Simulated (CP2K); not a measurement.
# PBE/def2-TZVP run of C2H3F (SMILES C=CF)

Aim: the vertical ionisation energy of C2H3F at PBE/def2-TZVP, from 2 runs. 

The results are computed with CP2K 2026.2.

1 further run of the same task is left out (set aside as unsound or not needed).

**Measured values to compare with.**

From NIST CCCBDB, for the gas: dipole moment 1.43 D.

How close the calculation comes is told below.

### 1 The molecule

The species is C2H3F (6 atoms), meant as a singlet with charge 0. As SMILES, `C=CF`. The coordinates come from a PBE0-D4/def2-TZVP relaxation.

Bond lengths: C1–C2 1.316 Å, C2–F3 1.336 Å, C1–H4 1.082 Å, C1–H5 1.081 Å, C2–H6 1.084 Å. Angles: C1–C2–F3 122.3°, C1–C2–H6 125.7°, F3–C2–H6 112.0°, C2–C1–H4 121.6°, C2–C1–H5 119.2°, H4–C1–H5 119.2°.

### 2 The energy at PBE/def2-TZVP

Contents of molecule.inp:

```
&GLOBAL
  PROJECT_NAME molecule
  RUN_TYPE ENERGY
  PRINT_LEVEL MEDIUM
&END GLOBAL

&FORCE_EVAL
  METHOD Quickstep
  &DFT
    BASIS_SET_FILE_NAME ./def2_tzvp.basis
    POTENTIAL_FILE_NAME POTENTIAL
    CHARGE 0
    MULTIPLICITY 1
    &QS
      METHOD GAPW
      EPS_DEFAULT 1.0E-10
    &END QS
    &MGRID
      CUTOFF 280
      REL_CUTOFF 50
      NGRIDS 4
    &END MGRID
    &POISSON
      PERIODIC NONE
      POISSON_SOLVER MULTIPOLE
    &END POISSON
    &SCF
      SCF_GUESS ATOMIC
      EPS_SCF 1.0E-07
      MAX_SCF 150
      ADDED_MOS 5
      &DIAGONALIZATION
        ALGORITHM STANDARD
      &END DIAGONALIZATION
      &MIXING
        METHOD DIRECT_P_MIXING
        ALPHA 0.4
      &END MIXING
    &END SCF
    &XC
      &XC_FUNCTIONAL
        &GGA_X_PBE
        &END GGA_X_PBE
        &GGA_C_PBE
        &END GGA_C_PBE
      &END XC_FUNCTIONAL
    &END XC
    &PRINT
      &MOMENTS
        PERIODIC F
        REFERENCE COM
        MAX_MOMENT 1
      &END MOMENTS
      &MO ON
        ENERGIES T
        OCCUPATION_NUMBERS T
        NDIGITS 6
        &EACH
          QS_SCF 0
        &END EACH
        ADD_LAST NUMERIC
      &END MO
      &LOWDIN ON
      &END LOWDIN
      &HIRSHFELD OFF
      &END HIRSHFELD
    &END PRINT
  &END DFT
  &SUBSYS
    &CELL
      ABC [angstrom] 9.1 9.2 8.6
      PERIODIC NONE
    &END CELL
    &COORD
      C      4.012700     4.745550     3.867750
      C      5.038900     4.652850     4.687150
      F      5.515100     3.476750     5.106050
      H      3.505000     3.865850     3.493950
      H      3.668700     5.723250     3.560850
      H      5.595000     5.486550     5.101250
    &END COORD
    &KIND C
      BASIS_SET def2-TZVP
      POTENTIAL ALL
      LEBEDEV_GRID 194
      RADIAL_GRID 100
    &END KIND
    &KIND F
      BASIS_SET def2-TZVP
      POTENTIAL ALL
      LEBEDEV_GRID 194
      RADIAL_GRID 100
    &END KIND
    &KIND H
      BASIS_SET def2-TZVP
      POTENTIAL ALL
      LEBEDEV_GRID 194
      RADIAL_GRID 100
    &END KIND
  &END SUBSYS
&END FORCE_EVAL
```

The run is started by

```sh
$ OMP_NUM_THREADS=1 cp2k.psmp -i molecule.inp > molecule.out 2>&1
```

What it wrote (excerpt; [...] marks lines left out):

```text
CP2K| version string:                                       CP2K version 2026.2
[...]
 GLOBAL| Method name                                                        CP2K
[...]
 GLOBAL| Run type                                                         ENERGY
[...]
 DFT| Spin restricted Kohn-Sham (RKS) calculation                            RKS
 DFT| Multiplicity                                                             1
[...]
 DFT| Charge                                                                   0
[...]
 FUNCTIONAL| GGA_X_PBE:
[...]
 FUNCTIONAL| GGA_C_PBE:
[...]
 QS| Method:                                                                GAPW
[...]
 QS| Density cutoff [a.u.]:                                                140.0
[...]
 QS| Relative density cutoff [a.u.]:                                        25.0
[...]
                             - Atoms:                                          6
[...]
                             - Spherical basis functions:                    111
[...]
 Number of electrons:                                                         24
[...]
     1 P_Mix/Diag. 0.40E+00    0.7     0.31932329      -178.0348747777 -1.78E+02
[...]
    18 DIIS/Diag.  0.16E-06    0.7     0.00000003      -177.6989121376 -3.69E-13
  *** SCF run converged in    18 steps ***
[...]
  Overlap energy of the core charge distribution:               0.00000984800032
  Self energy of the core charge distribution:               -167.02030479950878
  Core Hamiltonian energy:                                    -17.75355352406095
  Hartree energy:                                              46.53419361317786
  Exchange-correlation energy:                                 -8.46867350933768
[...]
                     Mulliken Population Analysis
 #  Atom  Element  Kind  Atomic population                           Net charge
       1     C        1          6.279492                             -0.279492
       2     C        1          5.918532                              0.081468
       3     F        2          9.158499                             -0.158499
       4     H        3          0.871428                              0.128572
       5     H        3          0.872586                              0.127414
       6     H        3          0.899463                              0.100537
 # Total charge                             24.000000                 -0.000000
[...]
  Dipole moment [Debye]
    X= -0.3398237E+00 Y=  0.1118414E+01 Z= -0.3086186E+00  Total=      1.2089566
 ENERGY| Total FORCE_EVAL ( QS ) energy [hartree]           -177.698912137629577
[...]
```

Wall time 13 s (1 thread of Arm Neoverse V2, shared host); peak memory 0.46 GiB.

### 3 The doublet cation

Contents of run.inp:

```
&GLOBAL
  PROJECT_NAME run
  RUN_TYPE ENERGY
  PRINT_LEVEL MEDIUM
&END GLOBAL
&FORCE_EVAL
  METHOD QUICKSTEP
  &DFT
    BASIS_SET_FILE_NAME ./def2_tzvp.basis
    POTENTIAL_FILE_NAME POTENTIAL
    CHARGE 1
    MULTIPLICITY 2
    LSD T
    &QS
      METHOD GAPW
      EPS_DEFAULT 1.0E-10
    &END QS
    ! plane-wave cutoff in Ry
    &MGRID
      CUTOFF 280
      REL_CUTOFF 50
      NGRIDS 4
    &END MGRID
    ! no periodic images
    &POISSON
      PERIODIC NONE
      POISSON_SOLVER MULTIPOLE
    &END POISSON
    &SCF
      SCF_GUESS ATOMIC
      EPS_SCF 1.0E-06
      MAX_SCF 40
      &OT
        MINIMIZER DIIS
        PRECONDITIONER FULL_ALL
      &END OT
      &OUTER_SCF
        EPS_SCF 1.0E-06
        MAX_SCF 8
      &END OUTER_SCF
    &END SCF
    ! functional
    &XC
      &XC_FUNCTIONAL
        &GGA_X_PBE
        &END GGA_X_PBE
        &GGA_C_PBE
        &END GGA_C_PBE
      &END XC_FUNCTIONAL
    &END XC
    &PRINT
      &MOMENTS
        PERIODIC F
        REFERENCE COM
        MAX_MOMENT 1
      &END MOMENTS
      &MO_CUBES
        NLUMO 1
        NHOMO -1
        WRITE_CUBE F
      &END MO_CUBES
      &LOWDIN ON
      &END LOWDIN
      &HIRSHFELD OFF
      &END HIRSHFELD
    &END PRINT
  &END DFT
  ! atoms, cell and kinds
  &SUBSYS
    &CELL
      ABC 9.1 9.2 8.6
      PERIODIC NONE
    &END CELL
    &COORD
      C     -0.536200     0.076400    -0.442800
      C      0.490000    -0.016300     0.376600
      F      0.966200    -1.192400     0.795500
      H     -1.043900    -0.803300    -0.816600
      H     -0.880200     1.054100    -0.749700
      H      1.046100     0.817400     0.790700
    &END COORD
    &TOPOLOGY
      &CENTER_COORDINATES
      &END CENTER_COORDINATES
    &END TOPOLOGY
    &KIND C
      BASIS_SET def2-TZVP
      POTENTIAL ALL
      LEBEDEV_GRID 194
      RADIAL_GRID 100
    &END KIND
    &KIND F
      BASIS_SET def2-TZVP
      POTENTIAL ALL
      LEBEDEV_GRID 194
      RADIAL_GRID 100
    &END KIND
    &KIND H
      BASIS_SET def2-TZVP
      POTENTIAL ALL
      LEBEDEV_GRID 194
      RADIAL_GRID 100
    &END KIND
  &END SUBSYS
&END FORCE_EVAL
```

The run is started by

```sh
$ OMP_NUM_THREADS=1 cp2k.psmp run.inp > run.out
```

What it wrote (excerpt; [...] marks lines left out):

```text
CP2K| version string:                                       CP2K version 2026.2
[...]
 GLOBAL| Method name                                                        CP2K
[...]
 GLOBAL| Run type                                                         ENERGY
[...]
 DFT| Spin unrestricted (spin-polarized) Kohn-Sham calculation               UKS
 DFT| Multiplicity                                                             2
[...]
 DFT| Charge                                                                   1
[...]
 FUNCTIONAL| GGA_X_PBE:
[...]
 FUNCTIONAL| GGA_C_PBE:
[...]
 QS| Method:                                                                GAPW
[...]
 QS| Density cutoff [a.u.]:                                                140.0
[...]
 QS| Relative density cutoff [a.u.]:                                        25.0
[...]
                             - Atoms:                                          6
[...]
                             - Spherical basis functions:                    111
[...]
 Number of electrons:                                                         12
[...]
     1 OT DIIS     0.15E+00    1.2     0.10617545      -171.4242874435 -1.71E+02
[...]
     8 OT DIIS     0.15E+00    1.3     0.00000057      -177.3179826768 -5.58E-10
  *** SCF run converged in     8 steps ***
[...]
  Overlap energy of the core charge distribution:               0.00000984800032
  Self energy of the core charge distribution:               -167.02030479950878
  Core Hamiltonian energy:                                    -18.15269746099564
  Hartree energy:                                              47.05894136928560
  Exchange-correlation energy:                                 -8.16549531245617
[...]
  Dipole moment [Debye]
    X= -0.1943108E+01 Y=  0.2820184E+01 Z= -0.1642330E+01  Total=      3.7982043
[...]
 WARNING : did not converge in ot_eigensolver
 number of iterations          299  exceeded maximum
 current gradient / target gradient   1.4122258192033859E-005  /    1.0000000000000001E-005
[...]
 HOMO - LUMO gap [eV] :    2.466002
 ENERGY| Total FORCE_EVAL ( QS ) energy [hartree]           -177.317982676799545
[...]
```

Run time: 64 s. Hardware: 1 thread of Arm Neoverse V2, shared host; peak memory 0.55 GiB.

### 4 Summary of results

At PBE/def2-TZVP:

| quantity | value |
| --- | --- |
| singlet C2H3F: total energy | -177.69891 Eh |
| singlet C2H3F: dipole moment | 1.21 D |
| singlet C2H3F: HOMO energy | -6.47 eV |
| singlet C2H3F: LUMO energy | -0.77 eV |
| singlet C2H3F: HOMO–LUMO gap | 5.71 eV |
| doublet cation: total energy | -177.31798 Eh |
| doublet cation: HOMO energy (highest over α and β) | -15.81 eV |
| doublet cation: LUMO energy (lowest over α and β) | -14.26 eV |
| doublet cation: ⟨S²⟩ | 0.752 |
| vertical ionisation energy (to the doublet cation) | 10.366 eV |

In words: The vertical ionisation energy comes to 10.37 eV (1000 kJ/mol). −ε(HOMO) before ionisation, 6.47 eV, is 3.89 eV below this ionisation energy. At PBE/def2-TZVP: The measured dipole moment is 1.43 D (NIST CCCBDB); the computed value is 0.22 D (15 %) too low.
